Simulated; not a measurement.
# BNH (quartet): the correlation ladder at scale of all distances = 1.285, cc-pVDZ, part 2 of 2

Gaussian basis; cc-pVDZ, core rule «outside noble gas», up to 2 orbitals frozen. The steps go on from the part before.

## (11) CASSCF and MRCISD+Q, 9 electrons in 9 orbitals

Contents of in.yaml:

```yaml
crystal:
  periodic: [false, false, false]
  atoms:
    - {symbol: B, position_ang: [0.000000, 0.102481, 1.109951]}
    - {symbol: N, position_ang: [0.000000, -0.151138, -0.755486]}
    - {symbol: H, position_ang: [0.000000, 1.001073, -1.406649]}
basis:
  gaussian: {orbitals: cc-pVDZ}
magnetization: {spin_polarized: false, initial_magnetization: 3}
correlation: {method: fic_mrcisd_q, electrons: outside_noble_gas, active_space: {window: {electrons: 9, orbitals: 9}, shells: [{species: B, l: s, shell: 2}, {species: B, l: p, shell: 2}, {species: H, l: s, shell: 1}, {species: "N", l: s, shell: 2}, {species: "N", l: p, shell: 2}]}}
```

Launch:

```sh
$ dft run in.yaml --threads 1 --pin off --events-out ev --progress --plain --max-ram 2393MiB
```

Log, shortened:

```text
Functional definition: HF
  name "HF"
  cite "Fock, Z. Phys. 61, 126 (1930) doi:10.1007/BF01340294"
  parent pbe
[...]
598 factors; integrals over basis functions are off by at most 2.3e-7 eV
[...]
mean field -2161.69407425 eV, -79.4407919797 hartree, gradient 1.4e-6 eV, S^2 3.750000; 8 other end points of the search recorded, 0 dependent functions left out
reference -2161.69407425 eV, -79.4407919797 hartree; 8, 5 occupied and 25, 28 virtual orbitals, 598 factors
state -2164.42355710 eV, -79.5410986246 hartree
contracted CI cycle   1: correlation 0.00000000 eV, 0.0000000000 hartree, residual 1.65e1 eV
contracted CI cycle   2: correlation -3.31991526 eV, -0.1220046354 hartree, residual 2.98e0 eV
contracted CI cycle   3: correlation -3.43293930 eV, -0.1261581923 hartree, residual 6.21e-1 eV
contracted CI cycle   4: correlation -3.43840067 eV, -0.1263588939 hartree, residual 1.65e-1 eV
contracted CI cycle   5: correlation -3.43875771 eV, -0.1263720150 hartree, residual 4.18e-2 eV
contracted CI cycle   6: correlation -3.43877986 eV, -0.1263728291 hartree, residual 9.73e-3 eV
contracted CI cycle   7: correlation -3.43878114 eV, -0.1263728760 hartree, residual 2.37e-3 eV
contracted CI cycle   8: correlation -3.43878122 eV, -0.1263728789 hartree, residual 5.71e-4 eV
state -2164.42355710 eV, -79.5410986246 hartree; corrected -2168.04391161 eV, -79.6741441989 hartree
Total energy: -2168.04391161 eV, -79.6741441989 hartree
Checks for a lower state left out: starts, orbital_swaps
```

It took 4.2 s on 1 thread of Arm Neoverse V1, shared host; peak memory 0.33 GiB.

From the report: 3,528 determinants; active occupations 1.99, 1.93, 1.93, 1.01, 1.00, 0.99, 0.07, 0.06, 0.03.

## (12) CASSCF and MRCISD+Q(relaxed), 9 electrons in 9 orbitals

Contents of in.yaml:

```yaml
crystal:
  periodic: [false, false, false]
  atoms:
    - {symbol: B, position_ang: [0.000000, 0.102481, 1.109951]}
    - {symbol: N, position_ang: [0.000000, -0.151138, -0.755486]}
    - {symbol: H, position_ang: [0.000000, 1.001073, -1.406649]}
basis:
  gaussian: {orbitals: cc-pVDZ}
magnetization: {spin_polarized: false, initial_magnetization: 3}
correlation: {method: fic_mrcisd_q_relaxed, electrons: outside_noble_gas, active_space: {window: {electrons: 9, orbitals: 9}, shells: [{species: B, l: s, shell: 2}, {species: B, l: p, shell: 2}, {species: H, l: s, shell: 1}, {species: "N", l: s, shell: 2}, {species: "N", l: p, shell: 2}]}}
```

Launched as before.

Log, shortened:

```text
Functional definition: HF
  name "HF"
  cite "Fock, Z. Phys. 61, 126 (1930) doi:10.1007/BF01340294"
  parent pbe
[...]
598 factors; integrals over basis functions are off by at most 2.3e-7 eV
[...]
mean field -2161.69407425 eV, -79.4407919797 hartree, gradient 1.4e-6 eV, S^2 3.750000; 8 other end points of the search recorded, 0 dependent functions left out
reference -2161.69407425 eV, -79.4407919797 hartree; 8, 5 occupied and 25, 28 virtual orbitals, 598 factors
state -2164.42355710 eV, -79.5410986246 hartree
contracted CI cycle   1: correlation 0.00000000 eV, 0.0000000000 hartree, residual 1.65e1 eV
contracted CI cycle   2: correlation -3.31991526 eV, -0.1220046354 hartree, residual 3.17e0 eV
contracted CI cycle   3: correlation -3.44579069 eV, -0.1266304723 hartree, residual 1.28e0 eV
contracted CI cycle   4: correlation -3.47140331 eV, -0.1275717188 hartree, residual 6.26e-1 eV
[...]
contracted CI cycle   6: correlation -3.48274163 eV, -0.1279883942 hartree, residual 2.63e-1 eV
contracted CI cycle   7: correlation -3.48396206 eV, -0.1280332441 hartree, residual 1.62e-1 eV
contracted CI cycle   8: correlation -3.48440848 eV, -0.1280496498 hartree, residual 7.04e-2 eV
contracted CI cycle   9: correlation -3.48449026 eV, -0.1280526551 hartree, residual 3.88e-2 eV
contracted CI cycle  10: correlation -3.48451564 eV, -0.1280535880 hartree, residual 2.04e-2 eV
contracted CI cycle  11: correlation -3.48452343 eV, -0.1280538740 hartree, residual 1.11e-2 eV
contracted CI cycle  12: correlation -3.48452547 eV, -0.1280539493 hartree, residual 5.44e-3 eV
contracted CI cycle  13: correlation -3.48452595 eV, -0.1280539669 hartree, residual 2.62e-3 eV
contracted CI cycle  14: correlation -3.48452608 eV, -0.1280539717 hartree, residual 1.34e-3 eV
state -2164.42355710 eV, -79.5410986246 hartree; corrected -2168.09997262 eV, -79.6762044028 hartree
Total energy: -2168.09997262 eV, -79.6762044028 hartree
Checks for a lower state left out: starts, orbital_swaps
```

Run time: 5.5 s. Hardware: 1 thread of Arm Neoverse V1, shared host; peak memory 0.33 GiB.

From the report: 3,528 determinants; active occupations 1.99, 1.93, 1.93, 1.01, 1.00, 0.99, 0.07, 0.06, 0.03.

## (13) CASSCF and NEVPT2, 9 electrons in 9 orbitals

Contents of in.yaml:

```yaml
crystal:
  periodic: [false, false, false]
  atoms:
    - {symbol: B, position_ang: [0.000000, 0.102481, 1.109951]}
    - {symbol: N, position_ang: [0.000000, -0.151138, -0.755486]}
    - {symbol: H, position_ang: [0.000000, 1.001073, -1.406649]}
basis:
  gaussian: {orbitals: cc-pVDZ}
magnetization: {spin_polarized: false, initial_magnetization: 3}
correlation: {method: sc_nevpt2, electrons: outside_noble_gas, active_space: {window: {electrons: 9, orbitals: 9}, shells: [{species: B, l: s, shell: 2}, {species: B, l: p, shell: 2}, {species: H, l: s, shell: 1}, {species: "N", l: s, shell: 2}, {species: "N", l: p, shell: 2}]}}
```

The command is unchanged.

Log, shortened:

```text
Functional definition: HF
  name "HF"
  cite "Fock, Z. Phys. 61, 126 (1930) doi:10.1007/BF01340294"
  parent pbe
[...]
598 factors; integrals over basis functions are off by at most 2.3e-7 eV
[...]
mean field -2161.69407425 eV, -79.4407919797 hartree, gradient 1.4e-6 eV, S^2 3.750000; 8 other end points of the search recorded, 0 dependent functions left out
reference -2161.69407425 eV, -79.4407919797 hartree; 8, 5 occupied and 25, 28 virtual orbitals, 598 factors
state -2164.42355710 eV, -79.5410986246 hartree
state -2164.42355710 eV, -79.5410986246 hartree; corrected -2167.33353134 eV, -79.6480382054 hartree
Total energy: -2167.33353134 eV, -79.6480382054 hartree
Checks for a lower state left out: starts, orbital_swaps
```

Run time: 2.4 s. Hardware: 1 thread of Arm Neoverse V1, shared host.

From the report: 3,528 determinants; active occupations 1.99, 1.93, 1.93, 1.01, 1.00, 0.99, 0.07, 0.06, 0.03.

## (14) Natural occupations

Natural occupations of the CASSCF valence state about the gap (report; correlated orbitals 1 to 9): 1.989, 1.933, 1.927, 1.006, 1.000, 0.988, 0.070, 0.057, 0.029. The count of effectively unpaired electrons, Σ n²(2 − n)², is 3.07; a single determinant of this spin has 3.

## (15) The ladder

The yardstick is UCCSDT(Q), where the cluster series has nearly closed. Rows without a time come out of other runs: HF, MP2 and CCSD of CCSD(T), CCSDT of CCSDT(Q), CASSCF and MRCISD of the multireference runs. The times of RCCSD(T), UCCSD(T) include forces.

Differences are taken before rounding.

| method | energy from the lowest RHF (kJ/mol) | from UCCSDT(Q) (kJ/mol) | time |
| --- | --- | --- | --- |
| RHF | 0.0 | +617.9 |  |
| UHF | -45.5 | +572.4 | 1.1 s |
| RMP2 | -499.1 | +118.9 |  |
| UMP2 | -485.0 | +132.9 |  |
| CISD | -548.7 | +69.3 | 2.3 s |
| RCCSD | -587.7 | +30.2 |  |
| UCCSD | -592.4 | +25.5 |  |
| RCCSD(T) | -611.5 | +6.4 | 9 s |
| UCCSD(T) | -611.5 | +6.5 | 3.7 s |
| BCCD(T) | -611.3 | +6.7 | 2.9 s |
| RCCSDT | -615.5 | +2.5 |  |
| UCCSDT | -616.0 | +1.9 |  |
| RCCSDT(Q) | -617.7 | +0.2 | 13 s |
| UCCSDT(Q) | -617.9 | 0 | 13 s |
| CASSCF pair | -92.2 | +525.7 |  |
| NEVPT2 pair | -509.7 | +108.3 | 1.2 s |
| CASSCF valence | -263.4 | +354.6 |  |
| NEVPT2 valence | -544.1 | +73.8 | 2.4 s |
| MRCISD valence | -595.1 | +22.8 |  |
| MRCISD+Q valence | -612.7 | +5.3 | 4.2 s |
| MRCISD+Q(relaxed) valence | -618.1 | -0.1 | 5.5 s |

Among the levels timed on like hardware and quicker than the yardstick, those that no quicker one beats, quickest first: UHF (1.1 s, +572.4 kJ/mol); NEVPT2 pair (1.2 s, +108.3 kJ/mol); CISD (2.3 s, +69.3 kJ/mol); BCCD(T) (2.9 s, +6.7 kJ/mol); UCCSD(T) (3.7 s, +6.5 kJ/mol); MRCISD+Q valence (4.2 s, +5.3 kJ/mol); MRCISD+Q(relaxed) valence (5.5 s, -0.1 kJ/mol).

Not comparable, so not listed: CASSCF and MRCISD+Q, 5 electrons in 5 orbitals (they don't share determinant, frozen orbitals or solution with the rows shown, or repeat one).

## (16) Summary of results

What follows sums up all 2 parts.

| quantity | value |
| --- | --- |
| UCCSDT(Q) below the RHF energy | -6.4044 eV |
| RMP2 from UCCSDT(Q) | +118.9 kJ/mol |
| UMP2 from UCCSDT(Q) | +132.9 kJ/mol |
| RCCSD from UCCSDT(Q) | +30.2 kJ/mol |
| RCCSD(T) from UCCSDT(Q) | +6.4 kJ/mol |
| UCCSD(T) from UCCSDT(Q) | +6.5 kJ/mol |
| RCCSDT(Q) from UCCSDT(Q) | +0.2 kJ/mol |
| NEVPT2 pair from UCCSDT(Q) | +108.3 kJ/mol |
| NEVPT2 valence from UCCSDT(Q) | +73.8 kJ/mol |
| MRCISD+Q valence from UCCSDT(Q) | +5.3 kJ/mol |
| levels within 1 kcal/mol (43 meV) | RCCSDT, UCCSDT, RCCSDT(Q), MRCISD+Q(relaxed) valence |
| T1 diagnostic | 0.059 |
| effectively unpaired electrons | 3.07 |

RCCSD(T) lands +6.4 kJ/mol from the yardstick (1.0 % of the correlation energy). The occupations are near whole numbers, but T1 = 0.059 shows that the orbitals relax strongly. Of the multireference levels listed MRCISD+Q(relaxed) valence comes nearest in total energy (-0.1 kJ/mol), which doesn't show that its space is the better one. These misses are within one basis, not against nature; the frozen cores of restricted and unrestricted runs differ, which can shift their rows.

MRCISD+Q(relaxed) valence reaches 0.1 kJ/mol from the reference in 5.5 s, where UCCSDT(Q) took 13 s; the quickest level in the cost chart, UHF, takes 1.1 s and misses by 572.4 kJ/mol.
